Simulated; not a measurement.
# LiNH (quartet): wave-function methods side by side at angle Li2–N1–H3 = 158.7°, 6-31G

Aim: climb from Hartree-Fock through coupled cluster and multireference methods for LiNH (quartet) at one geometry and basis, and see what each rung misses.

The runs use an electronic-structure code, Gaussian basis; 6-31G, core rule «outside noble gas», up to 2 orbitals frozen.

To be run: UHF; CCSD(T) on ROHF; CCSD(T) on UHF; BCCD(T) on ROHF; CISD as a restricted active space (open shells left free, so some higher excitations enter); CCSDT(Q) on ROHF; CCSDT(Q) on UHF; CCSDTQ on ROHF; CCSDTQ on UHF; CASSCF and MRCISD+Q, 5 electrons in 5 orbitals; CASSCF and NEVPT2, 5 electrons in 5 orbitals; Full CI.

24 further runs of the same task are left out: 14 for a known fault of the program, 5 that didn't finish, 5 set aside as unsound or not needed. Runs told in other sessions of the task aren't counted.

**1. The geometry**

The geometry derives from a PBE0/def2-TZVP stationary point (not a proven minimum). One angle is set to the value named; bond lengths are kept.

3 atoms, charge 0, spin multiplicity 4.

Atoms are counted from 1 here; the program's logs count them from 0.

Bond lengths: N1–Li2 2.110 Å, N1–H3 1.035 Å. Angles: Li2–N1–H3 158.7°.

In the tables R marks a restricted open-shell determinant and U an unrestricted one; 'pair' is the active space of 5 electrons in 5 orbitals; energies count from the table's Hartree-Fock row.

**2. UHF**

in.yaml reads:

```yaml
crystal:
  periodic: [false, false, false]
  atoms:
    - {symbol: N, position_ang: [-0.193754, 0.000000, 0.352030]}
    - {symbol: Li, position_ang: [0.196175, 0.000000, -1.721526]}
    - {symbol: H, position_ang: [-0.002421, 0.000000, 1.369496]}
basis:
  gaussian: {orbitals: 6-31G}
magnetization: {spin_polarized: true, initial_magnetization: 3}
hamiltonian: {xc: hf}
output: {orbitals: {seedname: orbitals}}
```

Command:

```bash
$ dft run in.yaml --threads 1 --pin off --events-out ev --progress --plain --max-ram 2393MiB
```

What it wrote:

```text
Functional definition: HF
  name "HF"
  cite "Fock, Z. Phys. 61, 126 (1930) doi:10.1007/BF01340294"
  parent pbe
  exchange = exact_x
  correlation = 0
290 factors; integrals over basis functions are off by at most 3.3e-4 eV
mean field evaluation 1: about -1697.0150 eV, gradient 7.0e0 eV
mean field evaluation 2: about -1697.0241 eV, gradient 7.0e0 eV
mean field evaluation 4: about -1697.5142 eV, gradient 6.3e-1 eV
mean field evaluation 8: about -1697.5319 eV, gradient 7.5e-3 eV
mean field evaluation 16: about -1683.7255 eV, gradient 8.2e0 eV
mean field -1697.53192165 eV, -62.3831474921 hartree, gradient 8.6e-5 eV, S^2 3.764719; 0 other end points of the search recorded, 0 dependent functions left out
reference -1697.53192165 eV, -62.3831474921 hartree; 7, 4 occupied and 13, 16 virtual orbitals, 290 factors
Total energy: -1697.53192165 eV, -62.3831474921 hartree
```

Wall time 0.06 s (1 thread of AMD EPYC 9B45, shared host).

From the report: ⟨S²⟩ of the determinant 3.765 (pure quartet: 3.75).

**3. CCSD(T) on ROHF**

in.yaml: that of step 2 with these lines changed.

```diff
@@ -8,4 +8,3 @@
   gaussian: {orbitals: 6-31G}
-magnetization: {spin_polarized: true, initial_magnetization: 3}
-hamiltonian: {xc: hf}
-output: {orbitals: {seedname: orbitals}}
+magnetization: {spin_polarized: false, initial_magnetization: 3}
+correlation: {method: ccsd_t, electrons: outside_noble_gas}
```

Launched as before.

What it wrote, shortened:

```text
Functional definition: HF
  name "HF"
  cite "Fock, Z. Phys. 61, 126 (1930) doi:10.1007/BF01340294"
  parent pbe
[...]
290 factors; integrals over basis functions are off by at most 3.3e-4 eV
[...]
mean field -1697.39191478 eV, -62.3780023347 hartree, gradient 2.2e-6 eV, S^2 3.750000; 2 other end points of the search recorded, 0 dependent functions left out
[...]
determinant -1697.39191478 eV, -62.3780023347 hartree, with singles and doubles -1699.43996589 eV, -62.4532668248 hartree
determinant -1695.76234677 eV, -62.3181168148 hartree, with singles and doubles -1697.83222624 eV, -62.3941834822 hartree
determinant -1695.74503418 eV, -62.3174805889 hartree, with singles and doubles -1697.82186523 eV, -62.3938027220 hartree
2 core orbitals not correlated: weight in the atoms' cores, before any rotation towards them, 1.000 or more for the frozen orbitals, at most 0.000 for the correlated occupied ones
reference -1697.39191478 eV, -62.3780023347 hartree; 5, 2 occupied and 13, 16 virtual orbitals, 290 factors
second order -1.58531357 eV of doubles, -0.07388021 eV of singles
cycle   1  -2.05381051 eV  change   -2.9e-2 eV  update   1.6e-2
[...]
cycle   9  -2.06676204 eV  change   -1.7e-6 eV  update   6.9e-6
perturbative correction -0.01784517 eV, -0.0006557981 hartree
Total energy: -1699.47652200 eV, -62.4546102368 hartree
```

Wall time 0.33 s (1 thread of AMD EPYC 9B45, shared host).

From the report: correlation -2.0846 eV; T1 0.020; largest double amplitude 0.03.

**4. CCSD(T) on UHF**

in.yaml: that of step 3 with these lines changed.

```diff
@@ -8,3 +8,3 @@
   gaussian: {orbitals: 6-31G}
-magnetization: {spin_polarized: false, initial_magnetization: 3}
+magnetization: {spin_polarized: true, initial_magnetization: 3}
 correlation: {method: ccsd_t, electrons: outside_noble_gas}
```

The command is unchanged.

What it wrote, shortened:

```text
Functional definition: HF
  name "HF"
  cite "Fock, Z. Phys. 61, 126 (1930) doi:10.1007/BF01340294"
  parent pbe
[...]
290 factors; integrals over basis functions are off by at most 3.3e-4 eV
[...]
mean field -1697.53192165 eV, -62.3831474921 hartree, gradient 3.1e-6 eV, S^2 3.764719; 11 other end points of the search recorded, 0 dependent functions left out
determinant -1697.53192165 eV, -62.3831474921 hartree, with singles and doubles -1699.45969548 eV, -62.4539918739 hartree
determinant -1695.90552337 eV, -62.3233784579 hartree, with singles and doubles -1697.83598684 eV, -62.3943216818 hartree
determinant -1695.88992617 eV, -62.3228052714 hartree, with singles and doubles -1697.82304154 eV, -62.3938459509 hartree
determinant -1695.15606653 eV, -62.2958364270 hartree, with singles and doubles -1697.17877050 eV, -62.3701694266 hartree
determinant -1693.11543040 eV, -62.2208444325 hartree, with singles and doubles -1695.00865343 eV, -62.2904190955 hartree
determinant -1691.27923206 eV, -62.1533653878 hartree, with singles and doubles -1693.16325988 eV, -62.2226021334 hartree
2 core orbitals not correlated: weight in the atoms' cores, before any rotation towards them, 1.000 or more for the frozen orbitals, at most 0.000 for the correlated occupied ones
reference -1697.53192165 eV, -62.3831474921 hartree; 5, 2 occupied and 13, 16 virtual orbitals, 290 factors
second order -1.55671300 eV of doubles, -0.00000000 eV of singles
cycle   1  -1.92766006 eV  change    1.1e-4 eV  update   3.5e-4
[...]
cycle   7  -1.92761121 eV  change    2.2e-6 eV  update   3.3e-6
perturbative correction -0.01783630 eV, -0.0006554719 hartree
Total energy: -1699.47736916 eV, -62.4546413694 hartree
```

Wall time 0.36 s (1 thread of AMD EPYC 9B45, shared host).

From the report: ⟨S²⟩ of the determinant 3.765 (pure quartet: 3.75); correlation -1.9454 eV; T1 0.011; largest double amplitude 0.03.

**5. BCCD(T) on ROHF**

in.yaml: that of step 4 with these lines changed.

```diff
@@ -8,3 +8,3 @@
   gaussian: {orbitals: 6-31G}
-magnetization: {spin_polarized: true, initial_magnetization: 3}
-correlation: {method: ccsd_t, electrons: outside_noble_gas}
+magnetization: {spin_polarized: false, initial_magnetization: 3}
+correlation: {method: bccd_t, electrons: outside_noble_gas}
```

Launched as before.

What it wrote, shortened:

```text
Functional definition: HF
  name "HF"
  cite "Fock, Z. Phys. 61, 126 (1930) doi:10.1007/BF01340294"
  parent pbe
[...]
290 factors; integrals over basis functions are off by at most 3.3e-4 eV
[...]
mean field -1697.39191478 eV, -62.3780023347 hartree, gradient 2.2e-6 eV, S^2 3.750000; 2 other end points of the search recorded, 0 dependent functions left out
[...]
determinant -1697.39191478 eV, -62.3780023347 hartree, with singles and doubles -1699.43996589 eV, -62.4532668248 hartree
determinant -1695.76234677 eV, -62.3181168148 hartree, with singles and doubles -1697.83222624 eV, -62.3941834822 hartree
determinant -1695.74503418 eV, -62.3174805889 hartree, with singles and doubles -1697.82186523 eV, -62.3938027220 hartree
2 core orbitals not correlated: weight in the atoms' cores, before any rotation towards them, 1.000 or more for the frozen orbitals, at most 0.000 for the correlated occupied ones
reference -1697.39191478 eV, -62.3780023347 hartree; 5, 2 occupied and 13, 16 virtual orbitals, 290 factors
second order -1.58531357 eV of doubles, -0.07388021 eV of singles
cycle   1  -2.05656115 eV  change   -3.2e-2 eV  update   1.7e-2
[...]
cycle   9  -2.06436458 eV  change    5.0e-7 eV  update   5.9e-6
perturbative correction -0.01984615 eV, -0.0007293326 hartree
Total energy: -1699.47612551 eV, -62.4545956664 hartree
```

Run time: 0.36 s. Hardware: 1 thread of AMD EPYC 9B45, shared host.

From the report: correlation -2.0842 eV; largest double amplitude 0.03.

**6. CISD as a restricted active space (open shells left free, so some higher excitations enter)**

in.yaml: that of step 5 with these lines changed.

```diff
@@ -9,2 +9,2 @@
 magnetization: {spin_polarized: false, initial_magnetization: 3}
-correlation: {method: bccd_t, electrons: outside_noble_gas}
+correlation: {active_space: {ras: {orbitals: [2, 3, 13], electrons: 7, max_holes: 2, max_particles: 2}, fixed_orbitals: true}}
```

Launched as before.

What it wrote:

```text
Functional definition: HF
  name "HF"
  cite "Fock, Z. Phys. 61, 126 (1930) doi:10.1007/BF01340294"
  parent pbe
  exchange = exact_x
  correlation = 0
290 factors; integrals over basis functions are off by at most 3.3e-4 eV
mean field evaluation 1: about -1696.8854 eV, gradient 9.2e0 eV
mean field evaluation 2: about -1696.8938 eV, gradient 9.2e0 eV
mean field evaluation 4: about -1697.3818 eV, gradient 9.3e-1 eV
mean field evaluation 8: about -1697.3919 eV, gradient 4.7e-3 eV
mean field -1697.39191478 eV, -62.3780023347 hartree, gradient 2.2e-6 eV, S^2 3.750000; 0 other end points of the search recorded, 0 dependent functions left out
reference -1697.39191478 eV, -62.3780023347 hartree; 7, 4 occupied and 13, 16 virtual orbitals, 290 factors
state -1699.41879499 eV, -62.4524888084 hartree
Total energy: -1699.41879499 eV, -62.4524888084 hartree
```

Wall time 0.21 s (1 thread of AMD EPYC 9B45, shared host).

From the report: 5,080 determinants.

**7. CCSDT(Q) on ROHF**

in.yaml: that of step 6 with these lines changed.

```diff
@@ -9,2 +9,2 @@
 magnetization: {spin_polarized: false, initial_magnetization: 3}
-correlation: {active_space: {ras: {orbitals: [2, 3, 13], electrons: 7, max_holes: 2, max_particles: 2}, fixed_orbitals: true}}
+correlation: {method: ccsdt_q, electrons: outside_noble_gas}
```

Launched as before.

What it wrote, shortened:

```text
Functional definition: HF
  name "HF"
  cite "Fock, Z. Phys. 61, 126 (1930) doi:10.1007/BF01340294"
  parent pbe
[...]
436 factors; integrals over basis functions are off by at most 1.9e-7 eV
[...]
mean field -1697.39191453 eV, -62.3780023253 hartree, gradient 2.2e-6 eV, S^2 3.750000; 5 other end points of the search recorded, 0 dependent functions left out
[...]
determinant -1697.39191453 eV, -62.3780023253 hartree, with singles and doubles -1699.45868250 eV, -62.4539546474 hartree
determinant -1695.76237985 eV, -62.3181180304 hartree, with singles and doubles -1697.83225683 eV, -62.3941846064 hartree
determinant -1695.74506962 eV, -62.3174818911 hartree, with singles and doubles -1697.82189749 eV, -62.3938039077 hartree
determinant -1695.01527689 eV, -62.2906625030 hartree, with singles and doubles -1697.17712940 eV, -62.3701091176 hartree
2 core orbitals not correlated: weight in the atoms' cores, before any rotation towards them, 1.000 or more for the frozen orbitals, at most 0.000 for the correlated occupied ones
reference -1697.39191453 eV, -62.3780023253 hartree; 5, 2 occupied and 13, 16 virtual orbitals, 436 factors
second order -1.58533189 eV of doubles, -0.07387914 eV of singles
cycle   1  -1.93173533 eV  change   -2.7e-1 eV  update   4.0e-2
[...]
cycle  16  -2.08946034 eV  change    2.0e-7 eV  update   4.9e-7
perturbative correction -0.00216784 eV, -0.0000796665 hartree
Total energy: -1699.48354270 eV, -62.4548682429 hartree
```

Run time: 1.2 s. Hardware: 1 thread of AMD EPYC 9B45, shared host.

From the report: correlation -2.0916 eV; T1 0.020; largest double amplitude 0.03.

**8. CCSDT(Q) on UHF**

in.yaml: that of step 7 with these lines changed.

```diff
@@ -8,3 +8,3 @@
   gaussian: {orbitals: 6-31G}
-magnetization: {spin_polarized: false, initial_magnetization: 3}
+magnetization: {spin_polarized: true, initial_magnetization: 3}
 correlation: {method: ccsdt_q, electrons: outside_noble_gas}
```

Launched as before.

What it wrote, shortened:

```text
Functional definition: HF
  name "HF"
  cite "Fock, Z. Phys. 61, 126 (1930) doi:10.1007/BF01340294"
  parent pbe
[...]
436 factors; integrals over basis functions are off by at most 1.9e-7 eV
[...]
mean field -1697.53191863 eV, -62.3831473811 hartree, gradient 3.1e-6 eV, S^2 3.764719; 13 other end points of the search recorded, 0 dependent functions left out
determinant -1697.53191863 eV, -62.3831473811 hartree, with singles and doubles -1699.45969461 eV, -62.4539918417 hartree
determinant -1695.90555277 eV, -62.3233795384 hartree, with singles and doubles -1697.83602031 eV, -62.3943229118 hartree
determinant -1695.88995774 eV, -62.3228064314 hartree, with singles and doubles -1697.82307372 eV, -62.3938471335 hartree
determinant -1695.15619864 eV, -62.2958412819 hartree, with singles and doubles -1697.17889861 eV, -62.3701741349 hartree
determinant -1693.11545182 eV, -62.2208452193 hartree, with singles and doubles -1695.00868322 eV, -62.2904201900 hartree
determinant -1691.27929365 eV, -62.1533676515 hartree, with singles and doubles -1693.16332835 eV, -62.2226046495 hartree
2 core orbitals not correlated: weight in the atoms' cores, before any rotation towards them, 1.000 or more for the frozen orbitals, at most 0.000 for the correlated occupied ones
reference -1697.53191863 eV, -62.3831473811 hartree; 5, 2 occupied and 13, 16 virtual orbitals, 436 factors
second order -1.55673087 eV of doubles, -0.00000000 eV of singles
cycle   1  -1.79903524 eV  change   -2.4e-1 eV  update   3.8e-2
[...]
cycle  16  -1.95044725 eV  change    2.1e-7 eV  update   5.2e-7
perturbative correction -0.00219515 eV, -0.0000806704 hartree
Total energy: -1699.48456103 eV, -62.4549056660 hartree
```

Run time: 1.1 s. Hardware: 1 thread of AMD EPYC 9B45, shared host.

From the report: ⟨S²⟩ of the determinant 3.765 (pure quartet: 3.75); correlation -1.9526 eV; T1 0.012; largest double amplitude 0.03.

[end of part 1 of 2]
